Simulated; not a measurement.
**NH3S (triplet): RPA-PBE over a scan of the distance N1–H4 along a hydrogen transfer, cc-pVDZ**

Aim: run NH3S (triplet) with these functionals over a scan of the distance N1–H4 along a hydrogen transfer, and hold them against the top wave-function level at the same points.

Program: an electronic-structure code, Gaussian basis. Level of theory: cc-pVDZ, all electrons in the functionals, frozen cores in the correlation of double hybrids and RPA. These are calculated values, not measurements.

Plan: RPA-PBE, at 0.942 Å; 1.012 Å; 1.102 Å; 1.191 Å; 1.280 Å; 1.369 Å; 1.459 Å; 1.548 Å; 1.637 Å.

9 further runs of the same task are left out: 1 for a mislabelled method, 8 that didn't finish.

## (1) What is computed

The geometry derives from fragments relaxed apart (PBE0/def2-TZVP) and kept rigid, so it is no stationary point. A hydrogen atom is moved between rigid fragments.

5 atoms, charge 0, spin multiplicity 3.

Atoms are counted from 1 here; the program's logs count them from 0.

Bond lengths: N1–H2 1.012 Å, N1–H3 1.012 Å, N1–H4 1.012 Å. Angles: H2–N1–H3 107.1°, H2–N1–H4 107.1°, H3–N1–H4 107.1°.

No dispersion term is added.

The geometry shown and the zero of energy belong to the point 1.012 Å. The yardstick, UCCSDT(Q), and other wave-function levels (R restricted, U unrestricted, valence and pair active spaces) come from earlier runs.

## (2) RPA-PBE, 0.942 Å

Contents of in.yaml:

```yaml
crystal:
  periodic: [false, false, false]
  atoms:
    - {symbol: N, position_ang: [-1.977580, -0.011611, -0.018071]}
    - {symbol: H, position_ang: [-2.274859, 0.956222, -0.018071]}
    - {symbol: H, position_ang: [-2.274859, -0.413910, 0.862188]}
    - {symbol: H, position_ang: [-1.035580, -0.011611, -0.018072]}
    - {symbol: S, position_ang: [1.039420, -0.011610, -0.018072]}
basis:
  gaussian: {orbitals: cc-pVDZ}
magnetization: {spin_polarized: true, initial_magnetization: 2}
hamiltonian: {xc: {name: PBE}}
correlation: {method: rpa, electrons: outside_noble_gas}
```

On the command line:

```sh
$ dft run in.yaml --threads 1 --pin off --events-out ev --progress --plain --max-ram 2393MiB
```

What it wrote:

```text
Functional definition: PBE
  name "PBE"
  cite "Perdew, Burke & Ernzerhof, Phys. Rev. Lett. 77, 3865 (1996) doi:10.1103/PhysRevLett.77.3865"
  parent pbe
  parameter kappa = 0.804
  parameter beta = 0.06672455060314922
  exchange = pbe_x(kappa = kappa, mu = beta*pi^2/3)
  correlation = pbe_c(beta = beta)
456 factors; integrals over basis functions are off by at most 1.1e-3 eV
mean field evaluation 1: about -12357.3587 eV, gradient 4.3e1 eV
mean field evaluation 2: about -12357.3548 eV, gradient 4.3e1 eV
mean field evaluation 4: about -12362.9586 eV, gradient 1.5e1 eV
mean field evaluation 8: about -12364.8318 eV, gradient 2.0e0 eV
mean field evaluation 16: about -12364.8865 eV, gradient 4.6e-2 eV
mean field evaluation 32: about -12364.8873 eV, gradient 3.6e-1 eV
mean field evaluation 64: about -12364.8281 eV, gradient 3.1e0 eV
mean field evaluation 96: about -12364.4658 eV, gradient 5.9e0 eV
mean field evaluation 128: about -12364.9043 eV, gradient 4.4e-2 eV
mean field evaluation 160: about -12364.6871 eV, gradient 6.0e0 eV
mean field evaluation 192: about -12343.9829 eV, gradient 2.7e1 eV
mean field -12364.90637886 eV, -454.4019281884 hartree, gradient 2.5e-6 eV, S^2 2.002411; 10 other end points of the search recorded, 0 dependent functions left out
6 core orbitals not correlated: weight in the atoms' cores, before any rotation towards them, 1.000 or more for the frozen orbitals, at most 0.000 for the correlated occupied ones
reference -12344.26666827 eV, -453.6434328144 hartree; 8, 6 occupied and 33, 35 virtual orbitals, 456 factors
Total energy: -12357.62030756 eV, -454.1341700069 hartree
```

It took 11 s on 1 thread of Arm Neoverse V2, shared host.

From the report: ⟨S²⟩ of the determinant 2.002 (pure triplet: 2.00).

## (3) RPA-PBE, 1.012 Å

Contents of in.yaml:

```yaml
crystal:
  periodic: [false, false, false]
  atoms:
    - {symbol: N, position_ang: [-1.979026, -0.011611, -0.018071]}
    - {symbol: H, position_ang: [-2.276306, 0.956222, -0.018071]}
    - {symbol: H, position_ang: [-2.276305, -0.413910, 0.862188]}
    - {symbol: H, position_ang: [-0.966566, -0.011611, -0.018072]}
    - {symbol: S, position_ang: [1.037974, -0.011610, -0.018072]}
basis:
  gaussian: {orbitals: cc-pVDZ}
magnetization: {spin_polarized: true, initial_magnetization: 2}
hamiltonian: {xc: {name: PBE}}
correlation: {method: rpa, electrons: outside_noble_gas}
```

Launched as before.

What it wrote:

```text
Functional definition: PBE
  name "PBE"
  cite "Perdew, Burke & Ernzerhof, Phys. Rev. Lett. 77, 3865 (1996) doi:10.1103/PhysRevLett.77.3865"
  parent pbe
  parameter kappa = 0.804
  parameter beta = 0.06672455060314922
  exchange = pbe_x(kappa = kappa, mu = beta*pi^2/3)
  correlation = pbe_c(beta = beta)
456 factors; integrals over basis functions are off by at most 1.4e-3 eV
mean field evaluation 1: about -12357.5779 eV, gradient 4.2e1 eV
mean field evaluation 2: about -12357.5740 eV, gradient 4.2e1 eV
mean field evaluation 4: about -12362.9955 eV, gradient 1.6e1 eV
mean field evaluation 8: about -12364.9927 eV, gradient 3.3e0 eV
mean field evaluation 16: about -12365.1015 eV, gradient 7.6e-3 eV
mean field evaluation 32: about -12365.1041 eV, gradient 5.0e-2 eV
mean field evaluation 64: about -12364.6081 eV, gradient 2.6e0 eV
mean field evaluation 96: about -12365.1015 eV, gradient 2.1e-6 eV
mean field evaluation 128: about -12365.1162 eV, gradient 5.2e-2 eV
mean field evaluation 160: about -12364.9002 eV, gradient 6.0e0 eV
mean field evaluation 192: about -12339.1059 eV, gradient 2.3e1 eV
mean field -12365.11844965 eV, -454.4097216464 hartree, gradient 5.6e-9 eV, S^2 2.002707; 10 other end points of the search recorded, 0 dependent functions left out
6 core orbitals not correlated: weight in the atoms' cores, before any rotation towards them, 1.000 or more for the frozen orbitals, at most 0.000 for the correlated occupied ones
reference -12344.30136814 eV, -453.6447080110 hartree; 8, 6 occupied and 33, 35 virtual orbitals, 456 factors
Total energy: -12357.79633620 eV, -454.1406389401 hartree
```

Wall time 11 s (1 thread of Arm Neoverse V2, shared host).

From the report: ⟨S²⟩ of the determinant 2.003 (pure triplet: 2.00).

## (4) RPA-PBE, 1.102 Å

Contents of in.yaml:

```yaml
crystal:
  periodic: [false, false, false]
  atoms:
    - {symbol: N, position_ang: [-1.980865, -0.011611, -0.018071]}
    - {symbol: H, position_ang: [-2.278144, 0.956222, -0.018071]}
    - {symbol: H, position_ang: [-2.278144, -0.413910, 0.862188]}
    - {symbol: H, position_ang: [-0.878865, -0.011611, -0.018072]}
    - {symbol: S, position_ang: [1.036135, -0.011610, -0.018072]}
basis:
  gaussian: {orbitals: cc-pVDZ}
magnetization: {spin_polarized: true, initial_magnetization: 2}
hamiltonian: {xc: {name: PBE}}
correlation: {method: rpa, electrons: outside_noble_gas}
```

Same command.

What it wrote:

```text
Functional definition: PBE
  name "PBE"
  cite "Perdew, Burke & Ernzerhof, Phys. Rev. Lett. 77, 3865 (1996) doi:10.1103/PhysRevLett.77.3865"
  parent pbe
  parameter kappa = 0.804
  parameter beta = 0.06672455060314922
  exchange = pbe_x(kappa = kappa, mu = beta*pi^2/3)
  correlation = pbe_c(beta = beta)
457 factors; integrals over basis functions are off by at most 1.7e-3 eV
mean field evaluation 1: about -12357.2316 eV, gradient 4.3e1 eV
mean field evaluation 2: about -12357.2272 eV, gradient 4.3e1 eV
mean field evaluation 4: about -12362.6999 eV, gradient 1.6e1 eV
mean field evaluation 8: about -12364.0551 eV, gradient 1.1e1 eV
mean field evaluation 16: about -12365.0965 eV, gradient 8.0e-3 eV
mean field evaluation 32: about -12364.9972 eV, gradient 9.1e-1 eV
mean field evaluation 64: about -12365.0965 eV, gradient 6.1e-4 eV
mean field evaluation 96: about -12365.0868 eV, gradient 2.0e-2 eV
mean field evaluation 128: about -12365.0964 eV, gradient 3.3e-3 eV
mean field evaluation 160: about -12365.0851 eV, gradient 1.5e-4 eV
mean field -12365.09647611 eV, -454.4089141337 hartree, gradient 2.9e-9 eV, S^2 2.003382; 8 other end points of the search recorded, 0 dependent functions left out
6 core orbitals not correlated: weight in the atoms' cores, before any rotation towards them, 1.000 or more for the frozen orbitals, at most 0.000 for the correlated occupied ones
reference -12344.04523585 eV, -453.6352953232 hartree; 8, 6 occupied and 33, 35 virtual orbitals, 457 factors
Total energy: -12357.71312855 eV, -454.1375811155 hartree
```

It took 12 s on 1 thread of Arm Neoverse V2, shared host.

From the report: ⟨S²⟩ of the determinant 2.003 (pure triplet: 2.00).

From 1.012 Å: +8.0 kJ/mol.

## (5) RPA-PBE, 1.191 Å

Contents of in.yaml:

```yaml
crystal:
  periodic: [false, false, false]
  atoms:
    - {symbol: N, position_ang: [-1.982692, -0.011611, -0.018071]}
    - {symbol: H, position_ang: [-2.279971, 0.956222, -0.018071]}
    - {symbol: H, position_ang: [-2.279971, -0.413910, 0.862188]}
    - {symbol: H, position_ang: [-0.791692, -0.011611, -0.018072]}
    - {symbol: S, position_ang: [1.034308, -0.011610, -0.018072]}
basis:
  gaussian: {orbitals: cc-pVDZ}
magnetization: {spin_polarized: true, initial_magnetization: 2}
hamiltonian: {xc: {name: PBE}}
correlation: {method: rpa, electrons: outside_noble_gas}
```

Launched as before.

What it wrote:

```text
Functional definition: PBE
  name "PBE"
  cite "Perdew, Burke & Ernzerhof, Phys. Rev. Lett. 77, 3865 (1996) doi:10.1103/PhysRevLett.77.3865"
  parent pbe
  parameter kappa = 0.804
  parameter beta = 0.06672455060314922
  exchange = pbe_x(kappa = kappa, mu = beta*pi^2/3)
  correlation = pbe_c(beta = beta)
460 factors; integrals over basis functions are off by at most 1.1e-3 eV
mean field evaluation 1: about -12356.3699 eV, gradient 4.4e1 eV
mean field evaluation 2: about -12356.3662 eV, gradient 4.4e1 eV
mean field evaluation 4: about -12362.2291 eV, gradient 1.7e1 eV
mean field evaluation 8: about -12364.8859 eV, gradient 1.8e0 eV
mean field evaluation 16: about -12364.9147 eV, gradient 2.3e-2 eV
mean field evaluation 32: about -12364.9149 eV, gradient 9.4e-2 eV
mean field evaluation 64: about -12356.3699 eV, gradient 4.4e1 eV
mean field evaluation 96: about -12364.5406 eV, gradient 3.8e0 eV
mean field evaluation 128: about -12364.9196 eV, gradient 2.0e-3 eV
mean field evaluation 160: about -12364.9146 eV, gradient 8.7e-2 eV
mean field evaluation 192: about -12364.9099 eV, gradient 1.1e0 eV
mean field evaluation 224: about -12364.8335 eV, gradient 1.1e0 eV
mean field evaluation 256: about -12364.9181 eV, gradient 1.0e-2 eV
mean field evaluation 288: about -12364.9103 eV, gradient 4.4e-1 eV
mean field evaluation 320: about -12313.3854 eV, gradient 4.5e1 eV
mean field -12364.91961439 eV, -454.4024145852 hartree, gradient 5.3e-10 eV, S^2 2.004423; 14 other end points of the search recorded, 0 dependent functions left out
6 core orbitals not correlated: weight in the atoms' cores, before any rotation towards them, 1.000 or more for the frozen orbitals, at most 0.000 for the correlated occupied ones
reference -12343.64641030 eV, -453.6206387546 hartree; 8, 6 occupied and 33, 35 virtual orbitals, 460 factors
Total energy: -12357.46505819 eV, -454.1284646977 hartree
```

Wall time 25 s (1 thread of Arm Neoverse V2, shared host).

From the report: ⟨S²⟩ of the determinant 2.004 (pure triplet: 2.00).

From 1.012 Å: +32.0 kJ/mol.

## (6) RPA-PBE, 1.280 Å

Contents of in.yaml:

```yaml
crystal:
  periodic: [false, false, false]
  atoms:
    - {symbol: N, position_ang: [-1.984519, -0.011611, -0.018071]}
    - {symbol: H, position_ang: [-2.281799, 0.956222, -0.018071]}
    - {symbol: H, position_ang: [-2.281798, -0.413910, 0.862188]}
    - {symbol: H, position_ang: [-0.704519, -0.011611, -0.018072]}
    - {symbol: S, position_ang: [1.032481, -0.011610, -0.018072]}
basis:
  gaussian: {orbitals: cc-pVDZ}
magnetization: {spin_polarized: true, initial_magnetization: 2}
hamiltonian: {xc: {name: PBE}}
correlation: {method: rpa, electrons: outside_noble_gas}
```

Same command.

What it wrote:

```text
Functional definition: PBE
  name "PBE"
  cite "Perdew, Burke & Ernzerhof, Phys. Rev. Lett. 77, 3865 (1996) doi:10.1103/PhysRevLett.77.3865"
  parent pbe
  parameter kappa = 0.804
  parameter beta = 0.06672455060314922
  exchange = pbe_x(kappa = kappa, mu = beta*pi^2/3)
  correlation = pbe_c(beta = beta)
462 factors; integrals over basis functions are off by at most 1.1e-3 eV
mean field evaluation 1: about -12355.1521 eV, gradient 4.5e1 eV
mean field evaluation 2: about -12355.1482 eV, gradient 4.5e1 eV
mean field evaluation 4: about -12361.7115 eV, gradient 1.7e1 eV
mean field evaluation 8: about -12364.6780 eV, gradient 1.9e0 eV
mean field evaluation 16: about -12364.7077 eV, gradient 2.2e-3 eV
mean field evaluation 32: about -12364.7077 eV, gradient 9.6e-2 eV
mean field evaluation 64: about -12364.7081 eV, gradient 1.4e-4 eV
mean field evaluation 96: about -12364.7081 eV, gradient 5.4e-3 eV
mean field evaluation 128: about -12364.7081 eV, gradient 5.4e-2 eV
mean field evaluation 160: about -12364.7089 eV, gradient 2.3e-2 eV
mean field evaluation 192: about -12364.7000 eV, gradient 1.5e-1 eV
mean field evaluation 224: about -12320.8490 eV, gradient 3.5e1 eV
mean field evaluation 256: about -12364.7081 eV, gradient 1.9e-2 eV
mean field -12364.70920644 eV, -454.3946822357 hartree, gradient 3.1e-9 eV, S^2 2.005423; 14 other end points of the search recorded, 0 dependent functions left out
6 core orbitals not correlated: weight in the atoms' cores, before any rotation towards them, 1.000 or more for the frozen orbitals, at most 0.000 for the correlated occupied ones
reference -12343.21789655 eV, -453.6048911648 hartree; 8, 6 occupied and 33, 35 virtual orbitals, 462 factors
Total energy: -12357.18421174 eV, -454.1181437812 hartree
```

It took 18 s on 1 thread of Arm Neoverse V2, shared host.

From the report: ⟨S²⟩ of the determinant 2.005 (pure triplet: 2.00).

From 1.012 Å: +59.1 kJ/mol.

(Part 1 of 2 ends here.)
